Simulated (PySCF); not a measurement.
**C3H8O (1-propanol) at 6 levels**

Aim: a comparison of 6 runs (BHLYP/cc-pVDZ, M06-2X/cc-pVDZ, PBE/cc-pVDZ, SVWN5/cc-pVDZ, TPSS/cc-pVDZ, CCSD(T)/cc-pVDZ) of C3H8O (1-propanol). Input form: a Python script.

The calculation is run with PySCF 2.14.0.

2 further runs of the same task are left out: 2 set aside as unsound or not needed.

**What is known from experiment.**

The rotational constants of the Aa conformer, in which both the CCCO chain and the hydroxyl group are anti, are $A = 26401.4765 \pm 0.0025$ MHz, $B = 3802.15318 \pm 0.00036$ MHz and $C = 3549.45833 \pm 0.00049$ MHz in the ground state, from a fit of rotational spectra with Watson's A-reduced Hamiltonian in representation I$^r$ [1]. They include zero-point vibrational averaging, which typically puts such constants below those of the equilibrium structure by roughly 1 %, far more than the fitted uncertainties.

The dipole moment of the same conformer was measured through the Stark effect in a supersonic expansion, with a cavity Fourier transform microwave spectrometer; the components are $|\mu_a| = 0.3589 \pm 0.0007$ D and $|\mu_b| = 1.2820 \pm 0.0013$ D, with $\mu_c$ zero, and the total is $1.3312 \pm 0.0013$ D [1]. For the Ga conformer, with a gauche chain, a total of $1.4145 \pm 0.0017$ D is quoted from earlier Stark work [1]. The difference of 0.083 D is one between conformers, so each total needs a calculation at its own geometry.

Sources

[1] "Electric Dipole Moments from Stark Effect in Supersonic Expansion: n-Propanol, n-Butanol, and n-Butyl Cyanide" (2023, doi:10.3390/molecules28041692)

The runs below aren't set against these values.

## Step 1: The structure to begin with

C3H8O has 12 atoms, charge 0, and is taken as a singlet. SMILES: `CCCO`. The shape is that of a PBE0-D4/def2-TZVP optimisation. This is one conformer, not always the lowest.

Bond lengths: C1–C2 1.519 Å, C2–C3 1.516 Å, C3–O4 1.412 Å, C1–H5 1.094 Å, C1–H6 1.092 Å, C1–H7 1.093 Å, C2–H8 1.097 Å, C2–H9 1.094 Å, C3–H10 1.101 Å, C3–H11 1.094 Å, O4–H12 0.961 Å. Some angles: C1–C2–C3 112.3°, C2–C3–O4 113.3°, C1–C2–H8 109.7°, C1–C2–H9 110.5°, C3–C2–H8 109.0°, C3–C2–H9 108.6°, C2–C1–H5 111.3°, C2–C1–H6 111.4°, C2–C1–H7 111.1°, C2–C3–H10 109.8°.

## Step 2: The energy at BHLYP/cc-pVDZ (run 1)

Input file run.py:

```python
from pyscf import gto, dft

mol = gto.M(
    atom='''
C     -0.969100     1.139200    -0.250500
C     -0.161900     0.113800     0.526800
C      0.802100    -0.651000    -0.358500
O      1.602700    -1.571400     0.351900
H     -1.556100     0.666100    -1.042600
H     -1.662800     1.676100     0.399200
H     -0.316500     1.879500    -0.721400
H     -0.839700    -0.597900     1.015100
H      0.408200     0.599300     1.325000
H      0.247500    -1.152600    -1.166000
H      1.500700     0.042600    -0.835000
H      1.022000    -2.198800     0.790000
''',
    charge=0,
    max_memory=1860,
    basis='cc-pvdz',
    spin=0,
    verbose=4,
)

mf = dft.RKS(mol)
mf.xc = 'bhandhlyp'
mf.conv_tol = 1e-10
mf.grids.level = 5
mf.kernel()
if not mf.converged:
    mf = mf.newton().run(mf.mo_coeff, mf.mo_occ)

e_tot = mf.e_tot
print('Final energy', e_tot)
```

Command:

```
OMP_NUM_THREADS=1 python run.py
```

What it wrote:

```text
PySCF version 2.14.0

[... 80 lines left out ...]
converged SCF energy = -194.240154617864
Final energy -194.2401546178643
```

Run time: 26 s. Hardware: 1 thread of Intel Xeon at 2.70GHz, shared host; peak memory 0.48 GiB.

## Step 3: A single-point energy at M06-2X/cc-pVDZ (run 2)

Input file input.py:

```python
# CCCO
from pyscf import gto, dft

molecule = gto.Mole()
molecule.atom = [
    ('C', (-0.969100, 1.139200, -0.250500)),
    ('C', (-0.161900, 0.113800, 0.526800)),
    ('C', (0.802100, -0.651000, -0.358500)),
    ('O', (1.602700, -1.571400, 0.351900)),
    ('H', (-1.556100, 0.666100, -1.042600)),
    ('H', (-1.662800, 1.676100, 0.399200)),
    ('H', (-0.316500, 1.879500, -0.721400)),
    ('H', (-0.839700, -0.597900, 1.015100)),
    ('H', (0.408200, 0.599300, 1.325000)),
    ('H', (0.247500, -1.152600, -1.166000)),
    ('H', (1.500700, 0.042600, -0.835000)),
    ('H', (1.022000, -2.198800, 0.790000)),
]
molecule.charge = 0
molecule.verbose = 3
molecule.basis = 'cc-pvdz'
molecule.max_memory = 1860
molecule.build()

ks = dft.RKS(molecule, xc='m06-2x')
ks.conv_tol = 1e-10
ks.grids.level = 5
ks.kernel()
if not ks.converged:
    ks = ks.newton().run(ks.mo_coeff, ks.mo_occ)

e_final = ks.e_tot
print('Final energy', e_final)
```

Command:

```
OMP_NUM_THREADS=1 python input.py
```

What it wrote:

```text
converged SCF energy = -194.263190515644
Final energy -194.26319051564425
```

Wall time 48 s (1 thread of Intel Xeon at 2.70GHz, shared host); peak memory 0.54 GiB.

Run 3 isn't shown in full; the table further down has it.

## Step 4: The energy at SVWN5/cc-pVDZ (run 4)

Input file run.py:

```python
from pyscf import gto, dft

system = gto.Mole()
system.atom = [
    ('C', (-0.969100, 1.139200, -0.250500)),
    ('C', (-0.161900, 0.113800, 0.526800)),
    ('C', (0.802100, -0.651000, -0.358500)),
    ('O', (1.602700, -1.571400, 0.351900)),
    ('H', (-1.556100, 0.666100, -1.042600)),
    ('H', (-1.662800, 1.676100, 0.399200)),
    ('H', (-0.316500, 1.879500, -0.721400)),
    ('H', (-0.839700, -0.597900, 1.015100)),
    ('H', (0.408200, 0.599300, 1.325000)),
    ('H', (0.247500, -1.152600, -1.166000)),
    ('H', (1.500700, 0.042600, -0.835000)),
    ('H', (1.022000, -2.198800, 0.790000)),
]
system.basis = 'cc-pvdz'
system.verbose = 3
system.max_memory = 1860
system.spin = 0
system.build()

calc0 = dft.RKS(system)
calc0.xc = 'svwn'
calc0.conv_tol = 1e-10
calc0.grids.level = 5
calc0.kernel()
if not calc0.converged:
    calc0 = calc0.newton().run(calc0.mo_coeff, calc0.mo_occ)

etot = calc0.e_tot
print(f'total energy: {etot:.8f} hartree')
```

Command:

```
OMP_NUM_THREADS=1 python run.py
```

What it wrote:

```text
converged SCF energy = -192.668164622464
total energy: -192.66816462 hartree
```

Wall time 25 s (1 thread of Intel Xeon at 2.70GHz, shared host); peak memory 0.33 GiB.

Run 5 isn't shown in full; the table further down has it.

## Step 5: A single-point energy at CCSD(T)/cc-pVDZ (run 6)

Input file run.py:

```python
from pyscf import gto, cc

system = gto.Mole()
system.atom = '''
C     -1.831334     2.152776    -0.473376
C     -0.305947     0.215051     0.995508
C      1.515749    -1.230212    -0.677467
O      3.028664    -2.969516     0.664995
H     -2.940603     1.258747    -1.970228
H     -3.142237     3.167370     0.754379
H     -0.598098     3.551740    -1.363248
H     -1.586803    -1.129867     1.918261
H      0.771386     1.132513     2.503887
H      0.467707    -2.178098    -2.203421
H      2.835912     0.080502    -1.577921
H      1.931300    -4.155130     1.492884
'''
system.verbose = 3
system.basis = 'cc-pvdz'
system.spin = 0
system.unit = 'bohr'
system.max_memory = 1860
system.build()

mf = system.RHF()
mf.conv_tol = 1e-10
mf.kernel()
if not mf.converged:
    mf = mf.newton().run(mf.mo_coeff, mf.mo_occ)

mycc = cc.CCSD(mf, frozen=4)
mycc.kernel()
e_t = mycc.ccsd_t()
etot = mycc.e_tot + e_t
print('Final energy', etot)
```

Command:

```
OMP_NUM_THREADS=1 python run.py
```

What it wrote:

```text
converged SCF energy = -193.129840863894
E(CCSD) = -193.8042041982329  E_corr = -0.6743633343385548
CCSD(T) correction = -0.0174812253404392
Final energy -193.8216854235733
```

It took 59 s on 1 thread of Intel Xeon at 2.70GHz, shared host; peak memory 0.64 GiB.

## Step 6: The series

```
run            level  integration grid  frozen core orbitals  energy (Eh)  dipole moment (D) of the reference  HOMO energy (eV)  LUMO energy (eV)  wall time
  1    BHLYP/cc-pVDZ                 5                     –  -194.240155                                1.65             -9.09              2.61       26 s
  2   M06-2X/cc-pVDZ                 5                     –  -194.263191                                1.61             -9.07              2.64       48 s
  3      PBE/cc-pVDZ                 5                     –  -194.098750                                1.45             -5.68              0.98       35 s
  4    SVWN5/cc-pVDZ                 5                     –  -192.668165                                1.51             -5.78              0.80       25 s
  5     TPSS/cc-pVDZ                 5                     –  -194.385460                                1.48             -5.80              1.27       55 s
  6  CCSD(T)/cc-pVDZ                 –                     4  -193.821685                                1.77            -11.70              4.91       59 s
```

## Step 7: Results

```
                                          quantity          value
                               run 6: total energy  -193.82169 Eh
       run 6: dipole moment (Hartree–Fock density)         1.77 D
        run 6: HOMO energy (Hartree–Fock orbitals)      -11.70 eV
        run 6: LUMO energy (Hartree–Fock orbitals)        4.91 eV
      run 6: HOMO–LUMO gap (Hartree–Fock orbitals)       16.61 eV
run 6: correlation energy (4 core orbitals frozen)     -691.8 mEh
                             run 6: (T) correction     -17.48 mEh
                              run 6: T1 diagnostic          0.008
```

What this shows: Over runs 1, 2, 3, 4, 5 the dipole moment (its size) runs from 1.45 D (PBE/cc-pVDZ) to 1.65 D (BHLYP/cc-pVDZ). Over runs 1, 2, 3, 4, 5 the HOMO–LUMO gap runs from 6.58 eV (SVWN5/cc-pVDZ) to 11.70 eV (M06-2X/cc-pVDZ). Totals of different functionals can't be ranked against each other. All runs together took 4.1 min, the longest 59 s.
